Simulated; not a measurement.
## Computed properties of BaTiO$_{3}$

BaTiO₃:
```cif
data_BaO3Ti
_chemical_formula_sum 'Ba1 Ti1 O3'
_space_group_name_H-M_alt 'P4mm'
_space_group_IT_number 99
_space_group_name_Hall 'P 4 -2'
_cell_length_a 3.95548
_cell_length_b 3.95548
_cell_length_c 4.04600
_cell_angle_alpha 90.000
_cell_angle_beta 90.000
_cell_angle_gamma 90.000
loop_
_atom_site_label
_atom_site_type_symbol
_atom_site_symmetry_multiplicity
_atom_site_Wyckoff_symbol
_atom_site_fract_x
_atom_site_fract_y
_atom_site_fract_z
_atom_site_occupancy
Ba1 Ba 1 b 0.50000 0.50000 0.58272 1
Ti1 Ti 1 a 0.00000 0.00000 0.09791 1
O1 O 2 c 0.00000 0.50000 0.06335 1
O2 O 1 a 0.00000 0.00000 0.55266 1
```

Space group P4mm (No. 99); conventional cell a = b = 3.955 Å, c = 4.046 Å, α = β = γ = 90.00°.

Method: plane-wave PAW PBEsol. The cell and atoms are relaxed at this level. Other levels are named where they apply.

**Cell and energy**

* **Volume per atom**: 12.66 Å³
* **Density**: 6.12 g/cm³
* **Formation energy from the elements (no fitted shifts)**: -3.18 eV/atom

**Electronic structure**

- Band gap = 1.85 eV (indirect)
- Valence-band maximum = at A
- Conduction-band minimum = at Γ
- Smallest direct gap on the standard path = 2.22 eV
- Electron effective mass = 0.40, 0.40, 7.5 mₑ (principal values)
- Electron effective mass with spin–orbit coupling = 0.40, 0.40, 7.4 mₑ (principal values)
- Hole effective mass = 0.80, 0.80, 22 mₑ (principal values)
- Hole effective mass with spin–orbit coupling = 0.80, 0.80, 21 mₑ (principal values)
- HSE06 gap on the PBEsol cell = 3.34 eV
- Gap with spin–orbit coupling = 1.85 eV

**Mechanics**

- Bulk modulus (Birch–Murnaghan fit) = 122 GPa
- Pressure derivative B′ = 10.2

**Dielectric response**

- Electronic dielectric constant ε∞ (DFPT): 6.44 (xx = yy), 5.73 (zz)
- Born charges (a third of the trace): Ba +2.79, Ti +6.60, O -3.24 to -2.91 e
- Largest static χ(2) component: 30 pm/V

Measured values beside these (the calculation is for a static lattice, so differences also hold thermal and zero-point effects unless the basis says static lattice):

| quantity | measured | PBEsol | basis and source |
|---|---|---|---|
| gap (eV) | 3.26 | 1.85 (1.85 with spin–orbit coupling); HSE06 3.34 | optical gap; temperature not stated; as given in Jiangang He, Cesare Franchini, Journal of Physics Condensed Matter (2017), arXiv:1706.08159 |

The cell was relaxed with PBEsol under the symmetry of its start. No spin polarisation was allowed. The references are the lowest solids computed at this level, not always the standard phases (solids in place of the gases). Spin–orbit coupling is left out wherever it is not named.

Potentials: the earlier of the program's two PAW sets. The files were generated under PBE; for other functionals the program regenerates the frozen cores, and for LDA and PBEsol the local potential too.
